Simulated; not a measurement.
# B₂H₂ (triplet): B3LYP, wB97M-V, B2PLYP over a scan of the scale of all distances, cc-pVDZ, part 2 of 3

Gaussian basis; cc-pVDZ, all electrons in the functionals, frozen cores in the correlation of double hybrids and RPA.

### Step 13. wB97M-V, 1.323

in.yaml

```yaml
crystal:
  periodic: [false, false, false]
  atoms:
    - {symbol: B, position_ang: [0.000000, 0.000000, 0.893856]}
    - {symbol: B, position_ang: [0.000000, 0.000000, -1.203208]}
    - {symbol: H, position_ang: [0.000000, 1.386329, 1.659029]}
    - {symbol: H, position_ang: [0.000000, -1.386329, 1.659029]}
basis:
  gaussian: {orbitals: cc-pVDZ}
magnetization: {spin_polarized: true, initial_magnetization: 2}
hamiltonian: {xc: {name: wB97M-V}}
output: {forces: true, orbitals: {seedname: orbitals}}
```

Started as:

```sh
> dft run in.yaml --threads 1 --pin off --events-out ev --progress --plain --max-ram 2393MiB
```

What it wrote:

```text
Functional definition: wB97M-V
  name "wB97M-V"
  cite "Mardirossian & Head-Gordon, J. Chem. Phys. 144, 214110 (2016) doi:10.1063/1.4952647"
  cite "Becke, J. Chem. Phys. 107, 8554 (1997) doi:10.1063/1.475007"
  cite "Vydrov & Van Voorhis, J. Chem. Phys. 133, 244103 (2010) doi:10.1063/1.3521275"
  # Of w^i u^j: cxij and so on, Table III.
  parameter omega = 0.3/bohr
  parameter cx = 0.15
  parameter cx01 = 1.007
  parameter cx10 = 0.259
  parameter css00 = 0.443
  parameter css04 = -1.437
  parameter css10 = -4.535
  parameter css20 = -3.390
  parameter css43 = 4.278
  parameter cos00 = 1.000
  parameter cos10 = 1.358
  parameter cos20 = 2.924
  parameter cos21 = -8.812
  parameter cos60 = -1.390
  parameter cos61 = 9.142
  parameter b = 6.0
  parameter c = 0.01
  gx(w, u) = 1 - cx + cx01*u + cx10*w
  gss(w, u) = css00 + css04*u^4 + css10*w + css20*w^2 + css43*w^4*u^3
  gos(w, u) = cos00 + cos10*w + (cos20 + cos21*u)*w^2 + (cos60 + cos61*u)*w^6
  exchange = spin_sum(e_x_unif_sr(omega)*gx(b97_w, b97_u_x)) + cx*exact_x_sr(omega) + exact_x_lr(omega)
  correlation = spin_sum(e_c_pw_mod_same_spin*gss(b97_w, b97_u_same))
      + integral(e_c_pw_mod_opposite_spin*gos(b97_w_opposite, b97_u_opposite)) + vv10(b, c)
354 factors; integrals over basis functions are off by at most 1.3e-3 eV
132 factors; integrals over basis functions are off by at most 1.6e-5 eV
mean field evaluation 1: about -1374.6677 eV, gradient 7.5e0 eV
mean field evaluation 2: about -1375.2855 eV, gradient 5.7e0 eV
mean field evaluation 4: about -1375.6640 eV, gradient 7.1e-1 eV
mean field evaluation 8: about -1375.6978 eV, gradient 8.2e-2 eV
mean field evaluation 16: about -1375.6985 eV, gradient 2.4e-4 eV
mean field -1375.69845224 eV, -50.5559856379 hartree, gradient 4.1e-5 eV, S^2 2.003296; 1 other end points of the search recorded, 0 dependent functions left out
the calculation of the forces begins
reference -1375.69848644 eV, -50.5559868947 hartree; 7, 5 occupied and 31, 33 virtual orbitals, 354 factors
Total energy: -1375.69848644 eV, -50.5559868947 hartree
Atom 0 at     0.000000     0.000000     0.893856 Å, force     0.000000    -0.000000     0.554709 eV/Å
Atom 1 at     0.000000     0.000000    -1.203208 Å, force    -0.000000     0.000000     3.557394 eV/Å
Atom 2 at     0.000000     1.386329     1.659029 Å, force     0.000000    -3.381262    -2.056051 eV/Å
Atom 3 at     0.000000    -1.386329     1.659029 Å, force    -0.000000     3.381262    -2.056051 eV/Å
Dipole moment:    -0.000000     0.000000    -0.108024 e Å
```

It took 3.3 s on 1 thread of Arm Neoverse V1, shared host.

From the report: ⟨S²⟩ of the determinant 2.003 (pure triplet: 2.00).

From 1.000: +325.2 kJ/mol.

### Step 14. wB97M-V, 1.496

in.yaml

```yaml
crystal:
  periodic: [false, false, false]
  atoms:
    - {symbol: B, position_ang: [0.000000, 0.000000, 1.010739]}
    - {symbol: B, position_ang: [0.000000, 0.000000, -1.360543]}
    - {symbol: H, position_ang: [0.000000, 1.567611, 1.875969]}
    - {symbol: H, position_ang: [0.000000, -1.567611, 1.875969]}
basis:
  gaussian: {orbitals: cc-pVDZ}
magnetization: {spin_polarized: true, initial_magnetization: 2}
hamiltonian: {xc: {name: wB97M-V}}
output: {forces: true, orbitals: {seedname: orbitals}}
```

Launched as before.

What it wrote:

```text
Functional definition: wB97M-V
  name "wB97M-V"
  cite "Mardirossian & Head-Gordon, J. Chem. Phys. 144, 214110 (2016) doi:10.1063/1.4952647"
  cite "Becke, J. Chem. Phys. 107, 8554 (1997) doi:10.1063/1.475007"
  cite "Vydrov & Van Voorhis, J. Chem. Phys. 133, 244103 (2010) doi:10.1063/1.3521275"
  # Of w^i u^j: cxij and so on, Table III.
  parameter omega = 0.3/bohr
  parameter cx = 0.15
  parameter cx01 = 1.007
  parameter cx10 = 0.259
  parameter css00 = 0.443
  parameter css04 = -1.437
  parameter css10 = -4.535
  parameter css20 = -3.390
  parameter css43 = 4.278
  parameter cos00 = 1.000
  parameter cos10 = 1.358
  parameter cos20 = 2.924
  parameter cos21 = -8.812
  parameter cos60 = -1.390
  parameter cos61 = 9.142
  parameter b = 6.0
  parameter c = 0.01
  gx(w, u) = 1 - cx + cx01*u + cx10*w
  gss(w, u) = css00 + css04*u^4 + css10*w + css20*w^2 + css43*w^4*u^3
  gos(w, u) = cos00 + cos10*w + (cos20 + cos21*u)*w^2 + (cos60 + cos61*u)*w^6
  exchange = spin_sum(e_x_unif_sr(omega)*gx(b97_w, b97_u_x)) + cx*exact_x_sr(omega) + exact_x_lr(omega)
  correlation = spin_sum(e_c_pw_mod_same_spin*gss(b97_w, b97_u_same))
      + integral(e_c_pw_mod_opposite_spin*gos(b97_w_opposite, b97_u_opposite)) + vv10(b, c)
357 factors; integrals over basis functions are off by at most 1.5e-3 eV
132 factors; integrals over basis functions are off by at most 1.7e-5 eV
mean field evaluation 1: about -1371.9710 eV, gradient 7.5e0 eV
mean field evaluation 2: about -1372.6972 eV, gradient 6.0e0 eV
mean field evaluation 4: about -1373.1291 eV, gradient 9.2e-1 eV
mean field evaluation 8: about -1373.1707 eV, gradient 9.2e-2 eV
mean field evaluation 16: about -1373.1717 eV, gradient 1.0e-3 eV
mean field evaluation 32: about -1373.0049 eV, gradient 2.2e0 eV
mean field -1373.17173521 eV, -50.4631304996 hartree, gradient 7.2e-6 eV, S^2 2.006878; 3 other end points of the search recorded, 0 dependent functions left out
the calculation of the forces begins
reference -1373.17177079 eV, -50.4631318072 hartree; 7, 5 occupied and 31, 33 virtual orbitals, 357 factors
Total energy: -1373.17177079 eV, -50.4631318072 hartree
Atom 0 at     0.000000     0.000000     1.010739 Å, force     0.000000    -0.000000     1.274580 eV/Å
Atom 1 at     0.000000     0.000000    -1.360543 Å, force    -0.000000    -0.000000     2.691062 eV/Å
Atom 2 at     0.000000     1.567611     1.875969 Å, force    -0.000000    -3.344123    -1.982821 eV/Å
Atom 3 at     0.000000    -1.567611     1.875969 Å, force    -0.000000     3.344123    -1.982821 eV/Å
Dipole moment:    -0.000000    -0.000000    -0.091456 e Å
```

Wall time 4.4 s (1 thread of Arm Neoverse V1, shared host).

From the report: ⟨S²⟩ of the determinant 2.007 (pure triplet: 2.00).

From 1.000: +569.0 kJ/mol.

### Step 15. wB97M-V, 1.747

in.yaml

```yaml
crystal:
  periodic: [false, false, false]
  atoms:
    - {symbol: B, position_ang: [0.000000, 0.000000, 1.180322]}
    - {symbol: B, position_ang: [0.000000, 0.000000, -1.588816]}
    - {symbol: H, position_ang: [0.000000, 1.830625, 2.190720]}
    - {symbol: H, position_ang: [0.000000, -1.830625, 2.190720]}
basis:
  gaussian: {orbitals: cc-pVDZ}
magnetization: {spin_polarized: true, initial_magnetization: 2}
hamiltonian: {xc: {name: wB97M-V}}
output: {forces: true, orbitals: {seedname: orbitals}}
```

The command is unchanged.

What it wrote:

```text
Functional definition: wB97M-V
  name "wB97M-V"
  cite "Mardirossian & Head-Gordon, J. Chem. Phys. 144, 214110 (2016) doi:10.1063/1.4952647"
  cite "Becke, J. Chem. Phys. 107, 8554 (1997) doi:10.1063/1.475007"
  cite "Vydrov & Van Voorhis, J. Chem. Phys. 133, 244103 (2010) doi:10.1063/1.3521275"
  # Of w^i u^j: cxij and so on, Table III.
  parameter omega = 0.3/bohr
  parameter cx = 0.15
  parameter cx01 = 1.007
  parameter cx10 = 0.259
  parameter css00 = 0.443
  parameter css04 = -1.437
  parameter css10 = -4.535
  parameter css20 = -3.390
  parameter css43 = 4.278
  parameter cos00 = 1.000
  parameter cos10 = 1.358
  parameter cos20 = 2.924
  parameter cos21 = -8.812
  parameter cos60 = -1.390
  parameter cos61 = 9.142
  parameter b = 6.0
  parameter c = 0.01
  gx(w, u) = 1 - cx + cx01*u + cx10*w
  gss(w, u) = css00 + css04*u^4 + css10*w + css20*w^2 + css43*w^4*u^3
  gos(w, u) = cos00 + cos10*w + (cos20 + cos21*u)*w^2 + (cos60 + cos61*u)*w^6
  exchange = spin_sum(e_x_unif_sr(omega)*gx(b97_w, b97_u_x)) + cx*exact_x_sr(omega) + exact_x_lr(omega)
  correlation = spin_sum(e_c_pw_mod_same_spin*gss(b97_w, b97_u_same))
      + integral(e_c_pw_mod_opposite_spin*gos(b97_w_opposite, b97_u_opposite)) + vv10(b, c)
354 factors; integrals over basis functions are off by at most 1.4e-3 eV
132 factors; integrals over basis functions are off by at most 2.0e-5 eV
mean field evaluation 1: about -1368.7690 eV, gradient 7.9e0 eV
mean field evaluation 2: about -1369.8231 eV, gradient 6.2e0 eV
mean field evaluation 4: about -1370.3630 eV, gradient 1.3e0 eV
mean field evaluation 8: about -1370.4894 eV, gradient 1.8e-1 eV
mean field evaluation 16: about -1370.4941 eV, gradient 1.5e-3 eV
mean field evaluation 32: about -1370.2609 eV, gradient 1.5e0 eV
mean field -1370.49414332 eV, -50.3647308127 hartree, gradient 7.3e-6 eV, S^2 2.070761; 3 other end points of the search recorded, 0 dependent functions left out
the calculation of the forces begins
reference -1370.49418101 eV, -50.3647321979 hartree; 7, 5 occupied and 31, 33 virtual orbitals, 354 factors
Total energy: -1370.49418101 eV, -50.3647321979 hartree
Atom 0 at     0.000000     0.000000     1.180322 Å, force     0.000000     0.000000     1.766012 eV/Å
Atom 1 at     0.000000     0.000000    -1.588816 Å, force    -0.000000    -0.000000     0.793149 eV/Å
Atom 2 at     0.000000     1.830625     2.190720 Å, force    -0.000000    -2.263095    -1.279580 eV/Å
Atom 3 at     0.000000    -1.830625     2.190720 Å, force    -0.000000     2.263095    -1.279580 eV/Å
Dipole moment:     0.000000     0.000000    -0.132922 e Å
```

It took 5.5 s on 1 thread of Arm Neoverse V1, shared host.

From the report: ⟨S²⟩ of the determinant 2.071 (pure triplet: 2.00).

From 1.000: +827.4 kJ/mol.

### Step 16. wB97M-V, 2.023

in.yaml

```yaml
crystal:
  periodic: [false, false, false]
  atoms:
    - {symbol: B, position_ang: [0.000000, 0.000000, 1.366795]}
    - {symbol: B, position_ang: [0.000000, 0.000000, -1.839825]}
    - {symbol: H, position_ang: [0.000000, 2.119837, 2.536822]}
    - {symbol: H, position_ang: [0.000000, -2.119837, 2.536822]}
basis:
  gaussian: {orbitals: cc-pVDZ}
magnetization: {spin_polarized: true, initial_magnetization: 2}
hamiltonian: {xc: {name: wB97M-V}}
output: {orbitals: {seedname: orbitals}}
```

The command is unchanged.

What it wrote:

```text
Functional definition: wB97M-V
  name "wB97M-V"
  cite "Mardirossian & Head-Gordon, J. Chem. Phys. 144, 214110 (2016) doi:10.1063/1.4952647"
  cite "Becke, J. Chem. Phys. 107, 8554 (1997) doi:10.1063/1.475007"
  cite "Vydrov & Van Voorhis, J. Chem. Phys. 133, 244103 (2010) doi:10.1063/1.3521275"
  # Of w^i u^j: cxij and so on, Table III.
  parameter omega = 0.3/bohr
  parameter cx = 0.15
  parameter cx01 = 1.007
  parameter cx10 = 0.259
  parameter css00 = 0.443
  parameter css04 = -1.437
  parameter css10 = -4.535
  parameter css20 = -3.390
  parameter css43 = 4.278
  parameter cos00 = 1.000
  parameter cos10 = 1.358
  parameter cos20 = 2.924
  parameter cos21 = -8.812
  parameter cos60 = -1.390
  parameter cos61 = 9.142
  parameter b = 6.0
  parameter c = 0.01
  gx(w, u) = 1 - cx + cx01*u + cx10*w
  gss(w, u) = css00 + css04*u^4 + css10*w + css20*w^2 + css43*w^4*u^3
  gos(w, u) = cos00 + cos10*w + (cos20 + cos21*u)*w^2 + (cos60 + cos61*u)*w^6
  exchange = spin_sum(e_x_unif_sr(omega)*gx(b97_w, b97_u_x)) + cx*exact_x_sr(omega) + exact_x_lr(omega)
  correlation = spin_sum(e_c_pw_mod_same_spin*gss(b97_w, b97_u_same))
      + integral(e_c_pw_mod_opposite_spin*gos(b97_w_opposite, b97_u_opposite)) + vv10(b, c)
424 factors; their error is unknown
132 factors; integrals over basis functions are off by at most 2.5e-5 eV
mean field evaluation 1: about -1367.1608 eV, gradient 8.0e0 eV
mean field evaluation 2: about -1368.6868 eV, gradient 4.0e0 eV
mean field evaluation 4: about -1369.1066 eV, gradient 1.2e0 eV
mean field evaluation 8: about -1369.1961 eV, gradient 1.1e-1 eV
mean field evaluation 16: about -1369.1970 eV, gradient 7.5e-5 eV
mean field evaluation 32: about -1369.1632 eV, gradient 2.1e-1 eV
mean field -1369.19699454 eV, -50.3170614743 hartree, gradient 7.7e-6 eV, S^2 2.326810; 5 other end points of the search recorded, 0 dependent functions left out
reference -1369.19703624 eV, -50.3170630067 hartree; 7, 5 occupied and 31, 33 virtual orbitals, 424 factors
Total energy: -1369.19703624 eV, -50.3170630067 hartree
```

Wall time 14 s (1 thread of Arm Neoverse V1, shared host).

From the report: ⟨S²⟩ of the determinant 2.327 (pure triplet: 2.00).

From 1.000: +952.5 kJ/mol.

### Step 17. wB97M-V, 2.375

in.yaml

```yaml
crystal:
  periodic: [false, false, false]
  atoms:
    - {symbol: B, position_ang: [0.000000, 0.000000, 1.604616]}
    - {symbol: B, position_ang: [0.000000, 0.000000, -2.159953]}
    - {symbol: H, position_ang: [0.000000, 2.488686, 2.978226]}
    - {symbol: H, position_ang: [0.000000, -2.488686, 2.978226]}
basis:
  gaussian: {orbitals: cc-pVDZ}
magnetization: {spin_polarized: true, initial_magnetization: 2}
hamiltonian: {xc: {name: wB97M-V}}
output: {forces: true, orbitals: {seedname: orbitals}}
```

Same command.

What it wrote:

```text
Functional definition: wB97M-V
  name "wB97M-V"
  cite "Mardirossian & Head-Gordon, J. Chem. Phys. 144, 214110 (2016) doi:10.1063/1.4952647"
  cite "Becke, J. Chem. Phys. 107, 8554 (1997) doi:10.1063/1.475007"
  cite "Vydrov & Van Voorhis, J. Chem. Phys. 133, 244103 (2010) doi:10.1063/1.3521275"
  # Of w^i u^j: cxij and so on, Table III.
  parameter omega = 0.3/bohr
  parameter cx = 0.15
  parameter cx01 = 1.007
  parameter cx10 = 0.259
  parameter css00 = 0.443
  parameter css04 = -1.437
  parameter css10 = -4.535
  parameter css20 = -3.390
  parameter css43 = 4.278
  parameter cos00 = 1.000
  parameter cos10 = 1.358
  parameter cos20 = 2.924
  parameter cos21 = -8.812
  parameter cos60 = -1.390
  parameter cos61 = 9.142
  parameter b = 6.0
  parameter c = 0.01
  gx(w, u) = 1 - cx + cx01*u + cx10*w
  gss(w, u) = css00 + css04*u^4 + css10*w + css20*w^2 + css43*w^4*u^3
  gos(w, u) = cos00 + cos10*w + (cos20 + cos21*u)*w^2 + (cos60 + cos61*u)*w^6
  exchange = spin_sum(e_x_unif_sr(omega)*gx(b97_w, b97_u_x)) + cx*exact_x_sr(omega) + exact_x_lr(omega)
  correlation = spin_sum(e_c_pw_mod_same_spin*gss(b97_w, b97_u_same))
      + integral(e_c_pw_mod_opposite_spin*gos(b97_w_opposite, b97_u_opposite)) + vv10(b, c)
352 factors; integrals over basis functions are off by at most 4.1e-4 eV
132 factors; integrals over basis functions are off by at most 5.4e-5 eV
mean field evaluation 1: about -1365.5373 eV, gradient 7.8e0 eV
mean field evaluation 2: about -1367.4166 eV, gradient 4.3e0 eV
mean field evaluation 4: about -1368.1412 eV, gradient 2.0e0 eV
mean field evaluation 8: about -1368.5139 eV, gradient 9.3e-2 eV
mean field evaluation 16: about -1368.5143 eV, gradient 3.4e-4 eV
mean field evaluation 32: about -1368.5141 eV, gradient 4.8e-2 eV
mean field evaluation 64: about -1367.8727 eV, gradient 1.2e-1 eV
mean field evaluation 96: about -1368.0837 eV, gradient 3.1e-3 eV
mean field evaluation 128: about -1368.3355 eV, gradient 2.3e-1 eV
mean field -1368.51427577 eV, -50.2919720221 hartree, gradient 5.3e-6 eV, S^2 2.685651; 10 other end points of the search recorded, 0 dependent functions left out
the calculation of the forces begins
reference -1368.51432200 eV, -50.2919737212 hartree; 7, 5 occupied and 31, 33 virtual orbitals, 352 factors
Total energy: -1368.51432200 eV, -50.2919737212 hartree
Atom 0 at     0.000000     0.000000     1.604616 Å, force    -0.000000    -0.000000     0.405440 eV/Å
Atom 1 at     0.000000     0.000000    -2.159953 Å, force     0.000000     0.000000     0.120484 eV/Å
Atom 2 at     0.000000     2.488686     2.978226 Å, force    -0.000000    -0.358485    -0.262962 eV/Å
Atom 3 at     0.000000    -2.488686     2.978226 Å, force    -0.000000     0.358485    -0.262962 eV/Å
Dipole moment:     0.000000     0.000000    -0.279920 e Å
```

Wall time 34 s (1 thread of Arm Neoverse V1, shared host).

From the report: ⟨S²⟩ of the determinant 2.686 (pure triplet: 2.00). The determinant is far from a pure spin state, so its energy mixes those of several spin states (harmless only where they are near-degenerate, as at dissociation).

From 1.000: +1018.4 kJ/mol.

### Step 18. B2PLYP, 0.875

in.yaml

```yaml
crystal:
  periodic: [false, false, false]
  atoms:
    - {symbol: B, position_ang: [0.000000, 0.000000, 0.591174]}
    - {symbol: B, position_ang: [0.000000, 0.000000, -0.795772]}
    - {symbol: H, position_ang: [0.000000, 0.916884, 1.097241]}
    - {symbol: H, position_ang: [0.000000, -0.916884, 1.097241]}
basis:
  gaussian: {orbitals: cc-pVDZ}
magnetization: {spin_polarized: true, initial_magnetization: 2}
hamiltonian: {xc: {name: B2PLYP}}
correlation: {electrons: outside_noble_gas}
```

Launched as before.

What it wrote, cut to the lines that bear on the results:

```text
Functional definition: B2PLYP
  name "B2PLYP"
  cite "Grimme, J. Chem. Phys. 124, 034108 (2006) doi:10.1063/1.2148954"
  cite "Becke, Phys. Rev. A 38, 3098 (1988) doi:10.1103/PhysRevA.38.3098"
  cite "Lee, Yang & Parr, Phys. Rev. B 37, 785 (1988) doi:10.1103/PhysRevB.37.785"
[...]
350 factors; integrals over basis functions are off by at most 5.4e-4 eV
[...]
mean field -1375.63388651 eV, -50.5536128913 hartree, gradient 3.4e-6 eV, S^2 2.003423; 0 other end points of the search recorded, 0 dependent functions left out
2 core orbitals not correlated: weight in the atoms' cores, before any rotation towards them, 1.000 or more for the frozen orbitals, at most 0.000 for the correlated occupied ones
reference -1375.63399897 eV, -50.5536170241 hartree; 5, 3 occupied and 31, 33 virtual orbitals, 350 factors
second order -4.12329033 eV of doubles, -0.00000000 eV of singles
Total energy: -1376.74728736 eV, -50.5945296178 hartree
```

Run time: 0.92 s. Hardware: 1 thread of Arm Neoverse V1, shared host.

From the report: ⟨S²⟩ of the determinant 2.003 (pure triplet: 2.00).

### Step 19. B2PLYP, 1.000

in.yaml

```yaml
crystal:
  periodic: [false, false, false]
  atoms:
    - {symbol: B, position_ang: [0.000000, 0.000000, 0.675628]}
    - {symbol: B, position_ang: [0.000000, 0.000000, -0.909454]}
    - {symbol: H, position_ang: [0.000000, 1.047868, 1.253990]}
    - {symbol: H, position_ang: [0.000000, -1.047868, 1.253990]}
basis:
  gaussian: {orbitals: cc-pVDZ}
magnetization: {spin_polarized: true, initial_magnetization: 2}
hamiltonian: {xc: {name: B2PLYP}}
correlation: {electrons: outside_noble_gas}
```

Same command.

What it wrote, cut to the lines that bear on the results:

```text
Functional definition: B2PLYP
  name "B2PLYP"
  cite "Grimme, J. Chem. Phys. 124, 034108 (2006) doi:10.1063/1.2148954"
  cite "Becke, Phys. Rev. A 38, 3098 (1988) doi:10.1103/PhysRevA.38.3098"
  cite "Lee, Yang & Parr, Phys. Rev. B 37, 785 (1988) doi:10.1103/PhysRevB.37.785"
[...]
350 factors; integrals over basis functions are off by at most 7.4e-4 eV
[...]
mean field -1377.17411288 eV, -50.6102151663 hartree, gradient 2.8e-6 eV, S^2 2.003431; 0 other end points of the search recorded, 0 dependent functions left out
2 core orbitals not correlated: weight in the atoms' cores, before any rotation towards them, 1.000 or more for the frozen orbitals, at most 0.000 for the correlated occupied ones
reference -1377.17422985 eV, -50.6102194646 hartree; 5, 3 occupied and 31, 33 virtual orbitals, 350 factors
second order -4.23446599 eV of doubles, -0.00000000 eV of singles
Total energy: -1378.31753566 eV, -50.6522351785 hartree
```

Run time: 0.79 s. Hardware: 1 thread of Arm Neoverse V1, shared host.

From the report: ⟨S²⟩ of the determinant 2.003 (pure triplet: 2.00).

### Step 20. B2PLYP, 1.100

in.yaml

```yaml
crystal:
  periodic: [false, false, false]
  atoms:
    - {symbol: B, position_ang: [0.000000, 0.000000, 0.743191]}
    - {symbol: B, position_ang: [0.000000, 0.000000, -1.000399]}
    - {symbol: H, position_ang: [0.000000, 1.152655, 1.379389]}
    - {symbol: H, position_ang: [0.000000, -1.152655, 1.379389]}
basis:
  gaussian: {orbitals: cc-pVDZ}
magnetization: {spin_polarized: true, initial_magnetization: 2}
hamiltonian: {xc: {name: B2PLYP}}
correlation: {electrons: outside_noble_gas}
```

Launched as before.

What it wrote, cut to the lines that bear on the results:

```text
Functional definition: B2PLYP
  name "B2PLYP"
  cite "Grimme, J. Chem. Phys. 124, 034108 (2006) doi:10.1063/1.2148954"
  cite "Becke, Phys. Rev. A 38, 3098 (1988) doi:10.1103/PhysRevA.38.3098"
  cite "Lee, Yang & Parr, Phys. Rev. B 37, 785 (1988) doi:10.1103/PhysRevB.37.785"
[...]
350 factors; integrals over basis functions are off by at most 9.7e-4 eV
[...]
mean field -1376.72233611 eV, -50.5936126760 hartree, gradient 4.7e-6 eV, S^2 2.003873; 2 other end points of the search recorded, 0 dependent functions left out
2 core orbitals not correlated: weight in the atoms' cores, before any rotation towards them, 1.000 or more for the frozen orbitals, at most 0.000 for the correlated occupied ones
reference -1376.72245802 eV, -50.5936171562 hartree; 5, 3 occupied and 31, 33 virtual orbitals, 350 factors
second order -4.36529371 eV of doubles, -0.00000000 eV of singles
Total energy: -1377.90108732 eV, -50.6369309842 hartree
```

Run time: 0.94 s. Hardware: 1 thread of Arm Neoverse V1, shared host.

From the report: ⟨S²⟩ of the determinant 2.004 (pure triplet: 2.00).

From 1.000: +40.2 kJ/mol.

(Part 2 of 3 ends here.)
